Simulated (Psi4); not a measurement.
# CHCl2F (dichlorofluoromethane): M06-2X/def2-SVPD

Aim: the energy change on altering one bond length of CHCl2F (dichlorofluoromethane) at M06-2X/def2-SVPD, from 2 runs. 

Program for the calculation: Psi4 1.11.

1 further run of the same task is left out (set aside as unsound or not needed).

**The experiment to reproduce.**

NIST CCCBDB quotes, for the gas: dipole moment 1.29 D.

How close the calculation comes is told below.

### 1 The system as given

CHCl2F: 5 atoms, total charge 0, spin state singlet. As SMILES, `FC(Cl)Cl`. Geometry: relaxed at PBE0-D4/def2-TZVP.

Bond lengths: F1–C2 1.340 Å, C2–Cl3 1.759 Å, C2–Cl4 1.759 Å, C2–H5 1.088 Å. Angles: F1–C2–Cl3 109.4°, F1–C2–Cl4 109.4°, Cl3–C2–Cl4 111.6°, F1–C2–H5 109.7°, Cl3–C2–H5 108.4°, Cl4–C2–H5 108.4°.

### 2 Energy and forces at M06-2X/def2-SVPD

Input file chcl2f.xyz:

```xyz
5
CHCl2F
F     -0.590600     0.132500     1.230400
C      0.006400     0.099400     0.030700
Cl     1.459900    -0.886800     0.126900
Cl    -1.120400    -0.525200    -1.167100
H      0.294600     1.106400    -0.262500
```

Input file chcl2f.py:

```python
import psi4

psi4.set_memory(1600000000)
psi4.set_num_threads(1)
psi4.set_output_file('output.dat', False)

with open('chcl2f.xyz') as f:
    atoms = ''.join(f.readlines()[2:])
molecule = psi4.geometry('0 1\n' + atoms + 'symmetry c1\nno_reorient\nno_com')

psi4.set_options({
    'basis': 'def2-SVPD',
    'puream': True,
    'e_convergence': 1e-09,
    'd_convergence': 1e-08,
    'scf_type': 'pk',
    'dft_radial_points': 99,
    'dft_spherical_points': 590,
})

energy_value, wavefunction = psi4.gradient('m06-2x', return_wfn=True)
psi4.oeprop(wavefunction, 'DIPOLE', 'MAYER_INDICES', 'WIBERG_LOWDIN_INDICES')
print('gradient / Eh bohr^-1')
print(energy_value.np.round(6))
print(f'energy = {wavefunction.energy():.10f} Eh')
```

The run is started by

```console
$ python chcl2f.py
```

output.dat:

```text
[...]
  Running in c1 symmetry.
[...]
  Nuclear repulsion =  211.954260524294256
[...]
  Multiplicity = 1
[...]
  Nalpha       = 25
  Nbeta        = 25
[...]
    Number of basis functions: 105
[...]
   @RKS iter   1: -1058.44957882963558   -5.63938e-03   2.88372e-03 ADIIS/DIIS
[...]
   @RKS iter  11: -1058.48675063217183    0.00000e+00   3.07991e-09 DIIS
[...]
    Orbital Energies [Eh]
    ---------------------
    Doubly Occupied:
       1A   -102.678707     2A   -102.678650     3A    -25.306278
       4A    -10.769875     5A     -9.845884     6A     -9.845848
       7A     -7.573118     8A     -7.573104     9A     -7.566064
      10A     -7.566061    11A     -7.565923    12A     -7.565912
      13A     -1.397514    14A     -1.022551    15A     -0.951019
      16A     -0.775733    17A     -0.666745    18A     -0.623300
      19A     -0.621079    20A     -0.507331    21A     -0.492405
      22A     -0.431467    23A     -0.409326    24A     -0.403675
      25A     -0.391506
[...]
  @RKS Final Energy: -1058.48675063217183
   => Energetics <=
    Nuclear Repulsion Energy =            211.9542605242942557
    One-Electron Energy =               -1882.4279639929022778
    Two-Electron Energy =                 646.4868231877761673
    DFT Exchange-Correlation Energy =     -34.4998703513400571
    Empirical Dispersion Energy =           0.0000000000000000
    VV10 Nonlocal Energy =                  0.0000000000000000
    Total Energy =                      -1058.4867506321718338
[...]
  -Total Gradient:
     Atom            X                  Y                   Z
    ------   -----------------  -----------------  -----------------
       1       -0.000515309384     0.000705571915     0.001226486150
       2        0.001690047462    -0.000719600639    -0.003574058173
       3       -0.003308378964     0.002428668771    -0.000955015557
       4        0.003182779106     0.001514021532     0.002299144572
       5       -0.001014040653    -0.003977380952     0.000919840017
[...]
 Multipole Moments:
 ------------------------------------------------------------------------------------
     Multipole            Electronic (a.u.)      Nuclear  (a.u.)        Total (a.u.)
 ------------------------------------------------------------------------------------
 L = 1.  Multiply by 2.5417464519 to convert [e a0] to [Debye]
 Dipole X            :         -1.3227289            1.4911829            0.1684540
 Dipole Y            :         40.3359763          -39.8896619            0.4463144
 Dipole Z            :         12.4274950          -12.6386773           -0.2111823
 Magnitude           :                                                    0.5217003
[...]
```

Standard output:

```text
gradient / Eh bohr^-1
[[-0.000515  0.000706  0.001226]
 [ 0.00169  -0.00072  -0.003574]
 [-0.003308  0.002429 -0.000955]
 [ 0.003183  0.001514  0.002299]
 [-0.001014 -0.003977  0.00092 ]]
energy = -1058.4867506322 Eh
```

It took 63 s on 1 thread of Intel Xeon Platinum 8259CL at 2.50GHz (Skylake/Cascade Lake), shared host; peak memory 0.66 GiB.

### 3 The distorted shape

Input file chcl2f.inp:

```
memory 1.6 GB

molecule geom {
  0 1
  F     -1.68018573     0.28166557     3.45873360
  C      0.01209425     0.18783878     0.05801459
  Cl     2.75881117    -1.67580913     0.23980625
  Cl    -2.11724915    -0.99248416    -2.20549936
  H      0.55671332     2.09079298    -0.49605311
  units au
  symmetry c1
}

set {
  puream true
  e_convergence 1e-09
  d_convergence 1e-08
  scf_type pk
  dft_radial_points 99
  dft_spherical_points 590
}

E, wfn = gradient("m06-2x/def2-SVPD", return_wfn=True)
oeprop(wfn, "LOWDIN_CHARGES", "QUADRUPOLE", "MAYER_INDICES")
```

The run is started by

```console
$ psi4 chcl2f.inp chcl2f.out -n 1
```

chcl2f.out, cut to the lines that bear on the results:

```text
[...]
  Running in c1 symmetry.
[...]
  Nuclear repulsion =  193.149095605639616
[...]
  Multiplicity = 1
[...]
  Nalpha       = 25
  Nbeta        = 25
[...]
    Number of basis functions: 105
[...]
   @RKS iter   1: -1058.24622388404418   -3.67152e-01   4.93773e-03 DIIS/ADIIS
[...]
   @RKS iter  12: -1058.37594457704859   -2.06910e-11   7.14371e-09 DIIS
[...]
  @RKS Final Energy: -1058.37594457704859
   => Energetics <=
    Nuclear Repulsion Energy =            193.1490956056396158
    One-Electron Energy =               -1844.8099721281741949
    Two-Electron Energy =                 627.6931355734561748
    DFT Exchange-Correlation Energy =     -34.4082036279701597
    Empirical Dispersion Energy =           0.0000000000000000
    VV10 Nonlocal Energy =                  0.0000000000000000
    Total Energy =                      -1058.3759445770485854
[...]
  -Total Gradient:
     Atom            X                  Y                   Z
    ------   -----------------  -----------------  -----------------
       1       -0.042234899085     0.001761602389     0.084711143471
       2        0.016260408336     0.029788397522    -0.024102156181
       3        0.024274867655    -0.012649824172    -0.012847305418
       4       -0.006574113236    -0.008331229501    -0.028318589145
       5        0.008265246102    -0.010600465799    -0.019434995937
[...]
 Multipole Moments:
 ------------------------------------------------------------------------------------
     Multipole            Electronic (a.u.)      Nuclear  (a.u.)        Total (a.u.)
 ------------------------------------------------------------------------------------
 L = 1.  Multiply by 2.5417464519 to convert [e a0] to [Debye]
 Dipole X            :         -0.0181368            0.7204294            0.7022926
 Dipole Y            :         -1.2430908            1.3921803            0.1490895
 Dipole Z            :         -0.3112806           -1.0474528           -1.3587334
 Magnitude           :                                                    1.5367495
 L = 2.  Multiply by 1.3450342976 to convert [e a0^2] to [Debye ang]
 Quadrupole XX       :       -257.5716031          231.0655514          -26.5060518
 Quadrupole XY       :         49.4946650          -48.7745419            0.7201231
[...]
```

Run time: 68 s. Hardware: 1 thread of Intel Xeon Platinum 8259CL at 2.50GHz (Skylake/Cascade Lake), shared host; peak memory 0.66 GiB.

### 4 Results

At M06-2X/def2-SVPD:

```
                                                         quantity           value
                                        first shape: total energy  -1058.48675 Eh
                                       first shape: dipole moment          1.33 D
                                         first shape: HOMO energy       -10.65 eV
                                         first shape: LUMO energy         0.29 eV
                                       first shape: HOMO–LUMO gap        10.94 eV
                            first shape: largest force on an atom      0.217 eV/Å
                                    distorted shape: total energy  -1058.37594 Eh
                                   distorted shape: dipole moment          3.91 D
                                     distorted shape: HOMO energy       -11.34 eV
                                     distorted shape: LUMO energy        -2.97 eV
                                   distorted shape: HOMO–LUMO gap         8.37 eV
                        distorted shape: largest force on an atom      4.868 eV/Å
energy change with the F1–C2 bond stretched from 1.340 to 2.011 Å        3.015 eV
```

In words: With the F1–C2 bond stretched from 1.340 to 2.011 Å the energy rises by 3.02 eV (70 kcal/mol). The first shape isn't relaxed at this level, so the change isn't measured from a minimum. Experiment gives 1.29 D for the dipole moment (NIST CCCBDB), so the computed value is 0.04 D (2.8 %) too high.
